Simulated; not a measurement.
# SiC+ (doublet): correlated methods under varied settings at distance Si1–C2 = 1.433 Å, part 2 of 2

Gaussian basis; the settings change from run to run. Earlier steps stand in the parts before.

## Step 8: NEVPT2(3,10)/cc-pVDZ

File in.yaml:

```yaml
crystal:
  periodic: [false, false, false]
  atoms:
    - {symbol: Si, position_ang: [0.000000, 0.000000, 0.000000]}
    - {symbol: C, position_ang: [0.000000, 0.000000, 1.433000]}
basis:
  gaussian: {orbitals: cc-pVDZ}
total_charge: 1
magnetization: {spin_polarized: false, initial_magnetization: 1}
correlation: {method: sc_nevpt2, electrons: outside_noble_gas, active_space: {window: {electrons: 3, orbitals: 10}}}
accuracy: high
```

Started as:

```bash
$ dft run in.yaml --threads 1 --pin off --events-out ev --progress --plain --max-ram 2393MiB
```

Log:

```text
Functional definition: HF
  name "HF"
  cite "Fock, Z. Phys. 61, 126 (1930) doi:10.1007/BF01340294"
  parent pbe
  exchange = exact_x
  correlation = 0
615 factors; integrals over basis functions are off by at most 3.4e-9 eV
mean field evaluation 1: about -8869.4602 eV, gradient 3.6e1 eV
mean field evaluation 2: about -8869.4759 eV, gradient 3.6e1 eV
mean field evaluation 4: about -8874.3956 eV, gradient 3.1e0 eV
mean field evaluation 8: about -8874.7175 eV, gradient 3.2e-1 eV
mean field evaluation 16: about -8874.7192 eV, gradient 2.6e-8 eV
mean field evaluation 32: about -8871.0864 eV, gradient 1.9e1 eV
mean field evaluation 64: about -8874.2604 eV, gradient 1.6e-7 eV
mean field evaluation 96: about -8874.7188 eV, gradient 1.5e-1 eV
mean field evaluation 128: about -8874.2713 eV, gradient 8.4e0 eV
mean field evaluation 160: about -8872.8582 eV, gradient 3.8e-8 eV
mean field -8874.71922451 eV, -326.1399160001 hartree, gradient 4.5e-8 eV, S^2 0.750000; 13 other end points of the search recorded, 0 dependent functions left out
reference -8874.71922451 eV, -326.1399160001 hartree; 10, 9 occupied and 22, 23 virtual orbitals, 615 factors
state -8876.78141164 eV, -326.2156999793 hartree
state -8876.78141164 eV, -326.2156999793 hartree; corrected -8879.95477368 eV, -326.3323188831 hartree
Total energy: -8879.95477368 eV, -326.3323188831 hartree
```

Wall time 12 s (1 thread of AMD EPYC 7R43, shared host).

From the report: 225 determinants; active occupations 1.74, 0.98, 0.24, 0.03, 0.01, 0.00, 0.00, 0.00, 0.00, 0.00.

## Step 9: MP2 on UHF/STO-3G

File in.yaml:

```yaml
crystal:
  periodic: [false, false, false]
  atoms:
    - {symbol: Si, position_ang: [0.000000, 0.000000, 0.000000]}
    - {symbol: C, position_ang: [0.000000, 0.000000, 1.433000]}
basis:
  gaussian: {orbitals: STO-3G}
total_charge: 1
magnetization: {spin_polarized: true, initial_magnetization: 1}
correlation: {method: mp2, electrons: outside_noble_gas}
output: {forces: true}
```

The command is unchanged.

Log:

```text
Functional definition: HF
  name "HF"
  cite "Fock, Z. Phys. 61, 126 (1930) doi:10.1007/BF01340294"
  parent pbe
  exchange = exact_x
  correlation = 0
158 factors; integrals over basis functions are off by at most 3.5e-5 eV
mean field evaluation 1: about -8769.5763 eV, gradient 2.0e1 eV
mean field evaluation 2: about -8769.5843 eV, gradient 2.0e1 eV
mean field evaluation 4: about -8773.2120 eV, gradient 3.3e0 eV
mean field evaluation 8: about -8773.4538 eV, gradient 8.6e-1 eV
mean field evaluation 16: about -8775.0551 eV, gradient 3.3e-3 eV
mean field evaluation 32: about -8775.0537 eV, gradient 1.9e-6 eV
mean field evaluation 64: about -8774.2537 eV, gradient 1.2e-2 eV
mean field evaluation 96: about -8771.3258 eV, gradient 1.1e1 eV
mean field evaluation 128: about -8774.1319 eV, gradient 6.7e0 eV
mean field evaluation 160: about -8773.3958 eV, gradient 3.3e-5 eV
mean field -8775.05365475 eV, -322.4772738670 hartree, gradient 2.2e-6 eV, S^2 1.982697; 13 other end points of the search recorded, 0 dependent functions left out
6 core orbitals not correlated: weight in the atoms' cores, before any rotation towards them, 1.000 or more for the frozen orbitals, at most 0.000 for the correlated occupied ones
reference -8775.05365475 eV, -322.4772738670 hartree; 4, 3 occupied and 4, 5 virtual orbitals, 158 factors
second order -1.14489057 eV of doubles, -0.00000000 eV of singles
the calculation of the forces begins
Total energy: -8776.19854531 eV, -322.5193478193 hartree
Atom 0 at     0.000000     0.000000     0.000000 Å, force     0.000000     0.000000   -17.425907 eV/Å
Atom 1 at     0.000000     0.000000     1.433000 Å, force    -0.000000    -0.000000    17.425907 eV/Å
Dipole moment:     0.000000     0.000000    -0.374113 e Å
```

Wall time 0.36 s (1 thread of AMD EPYC 7R43, shared host).

From the report: ⟨S²⟩ of the determinant 1.983 (pure doublet: 0.75). The determinant is far from a pure spin state, so its energy mixes those of several spin states (harmless only where they are near-degenerate, as at dissociation).

## Step 10: NEVPT2(3,6)/def2-mTZVP

File in.yaml:

```yaml
crystal:
  periodic: [false, false, false]
  atoms:
    - {symbol: Si, position_ang: [0.000000, 0.000000, 0.000000]}
    - {symbol: C, position_ang: [0.000000, 0.000000, 1.433000]}
basis:
  gaussian: {orbitals: def2-mTZVP}
total_charge: 1
magnetization: {spin_polarized: false, initial_magnetization: 1}
correlation: {method: sc_nevpt2, electrons: valence, active_space: {window: {electrons: 3, orbitals: 6}, states: [{multiplicity: 2, weights: [1, 0.5, 0.5]}, {multiplicity: 4, weights: [1]}]}}
```

Same command.

Log:

```text
Functional definition: HF
  name "HF"
  cite "Fock, Z. Phys. 61, 126 (1930) doi:10.1007/BF01340294"
  parent pbe
  exchange = exact_x
  correlation = 0
624 factors; integrals over basis functions are off by at most 1.7e-7 eV
mean field evaluation 1: about -8869.0576 eV, gradient 4.1e1 eV
mean field evaluation 2: about -8869.0602 eV, gradient 4.1e1 eV
mean field evaluation 4: about -8874.6716 eV, gradient 3.7e0 eV
mean field evaluation 8: about -8875.0611 eV, gradient 2.2e-1 eV
mean field evaluation 16: about -8871.9367 eV, gradient 1.9e1 eV
mean field evaluation 32: about -8874.9409 eV, gradient 4.0e0 eV
mean field evaluation 64: about -8874.9717 eV, gradient 6.0e-1 eV
mean field evaluation 96: about -8873.2393 eV, gradient 7.3e-1 eV
mean field -8875.06160366 eV, -326.1524982018 hartree, gradient 1.2e-6 eV, S^2 0.750000; 13 other end points of the search recorded, 0 dependent functions left out
reference -8875.06160366 eV, -326.1524982018 hartree; 10, 9 occupied and 31, 32 virtual orbitals, 624 factors
state -8875.76763625 eV, -326.1784444209 hartree
state -8875.76521688 eV, -326.1783555106 hartree
state -8875.46746540 eV, -326.1674133454 hartree
state -8875.76763625 eV, -326.1784444209 hartree; corrected -8878.64699080 eV, -326.2842587488 hartree
state -8875.76521688 eV, -326.1783555106 hartree; corrected -8878.64258857 eV, -326.2840969698 hartree
state -8875.46746540 eV, -326.1674133454 hartree; corrected -8878.47890737 eV, -326.2780817969 hartree
state -8877.67004809 eV, -326.2483567664 hartree
state -8877.67004809 eV, -326.2483567664 hartree; corrected -8880.39523280 eV, -326.3485054575 hartree
Total energy: -8879.20099053 eV, -326.3046178632 hartree
```

Run time: 7.5 s. Hardware: 1 thread of AMD EPYC 7R43, shared host.

From the report: 90 determinants; active occupations (of the averaged states) 1.09, 1.00, 0.89, 0.01, 0.01, 0.00.

## Step 11: All runs side by side

Where basis and cores are those of an earlier FCI/cc-pVDZ run (-8880.7535 eV), and the state is the same kind, the miss against it is given. † marks a result that the program doubts.

| level | correlated | functions | energy (eV) | from FCI (meV) | time |
| --- | --- | --- | --- | --- | --- |
| CCSD(T) on ROHF/def2-mTZVP | outside noble gas | 41 | -8881.1752 |  | 5.5 s |
| BCCD(T)/cc-pVDZ (on PBE0 orbitals, relativity set) † | outside noble gas | 32 | -8895.7649 |  | 2.8 s |
| NEVPT4(SD)(1,3)/cc-pVDZ (excited root 2 of an average) | outside noble gas | 32 | -8873.4757 |  | 1.8 s |
| CASSCF(3,4)/cc-pVDZ |  | 32 | -8876.4396 | 4313.8 | 1.6 s |
| NEVPT4(SD)(3,2)/STO-3G † | outside noble gas | 14 | -8776.8128 |  | 0.54 s |
| CCSDT(Q)/B on ROHF/6-31G | outside noble gas | 22 | -8877.4770 |  | 11 s |
| NEVPT2(3,10)/cc-pVDZ | outside noble gas | 32 | -8879.9548 | 798.7 | 12 s |
| MP2 on UHF/STO-3G | outside noble gas | 14 | -8776.1985 |  | 0.36 s |
| NEVPT2(3,6)/def2-mTZVP (mean of several states) | valence | 41 | -8879.2010 |  | 7.5 s |

## Step 12: What came out

The summary covers parts 1 to 2.

| quantity | value |
| --- | --- |
| runs | 9 |
| quickest | MP2 on UHF/STO-3G, 0.36 s |
| slowest | NEVPT2(3,10)/cc-pVDZ, 12 s |

What this shows: Total energies in different bases, with other cores or another treatment of relativity can't be set against each other. NEVPT2(3,10)/cc-pVDZ took 32 times as long as MP2 on UHF/STO-3G; the jobs differ in more than the method. Hartree-Fock, CASSCF and CASCI lack dynamic correlation by design.
